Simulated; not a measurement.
Zinc-blende ZnS, relaxed (plane waves) with several semilocal functionals. Each gives its own volume and its own bulk modulus:

```csv
level,V0 (Å³/atom),bulk modulus B0 (GPa),ln V0,ln B0
PBEsol,19.208,78.92,2.9553,4.3684
r²SCAN+rVV10,19.339,81.41,2.9621,4.3995
r²SCAN-D4,19.345,80.85,2.9624,4.3926
PBE-D3(BJ),19.416,76.57,2.9661,4.3382
rVV10,20.273,70.59,3.0093,4.2569
revPBE,20.714,63.90,3.0308,4.1573
```

Fit a straight line to ln B0 against ln V0. What does it predict for r²SCAN, whose volume is 19.564 Å³/atom?

With x = ln V0 and y = ln B0: means 2.98100 and 4.31882; Σ(Δx Δy) = -0.01426, Σ(Δx²) = 0.004867, so the slope is -2.93. At x = 2.9737 the line gives y = 4.31882 + (-2.93) × (2.9737 − 2.98100) = 4.3402, or 76.72 GPa. The run with r²SCAN gives 78.63 GPa, +2.5 % from the line. The rows used scatter about it by up to 2.6 %, while the largest value lies 27 % above the smallest.

Measured: 77.1 GPa (measured, temperature not stated, no zero-point or thermal correction, our sources range from 74.5 to 77.1; as tabulated in Toher et al. (2017), arXiv:1611.05714).

The program's density-functional and Hartree–Fock values are scalar-relativistic unless marked +SOC, with PAW data made under PBE.

The program is an electronic-structure code.
